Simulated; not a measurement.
Cubic perovskite BaSnO3 was calculated with PBEsol+SOC (plane waves, PAW).

Numerical settings: plane-wave cutoff 520 eV, 8×8×8 k mesh, Fermi–Dirac smearing 0.01 eV, PAW data made under PBE.

The volume scan:

```
V (Å³/atom)  E − E_lowest (meV/atom)
-----------  -----------------------
13.165                         26.85
13.445                         11.45
13.725                          2.75
14.005                          0.00
14.285                          2.55
14.566                          9.79
14.846                         21.20
```

Task: Fit the third-order Birch–Murnaghan equation and give B0 and B′.

Result: V0 = 14.005 Å³/atom, B0 = 151 GPa, B′ = 4.9 (fit to the energies at full precision).

Measured, for comparison: equilibrium volume per atom 13.95 Å³/atom (temperature not stated, not corrected to a static lattice; as tabulated in Lee et al. (2017), arXiv:1707.09778). Computed less measured: equilibrium volume per atom +0.4 %.

Note: the relaxation could not lower the start's symmetry, so the cell can be a saddle point above a distorted one.

Computed values are for the static lattice.

The result took very roughly 7 core-minutes.

The program is a quantum-chemistry and plane-wave code.
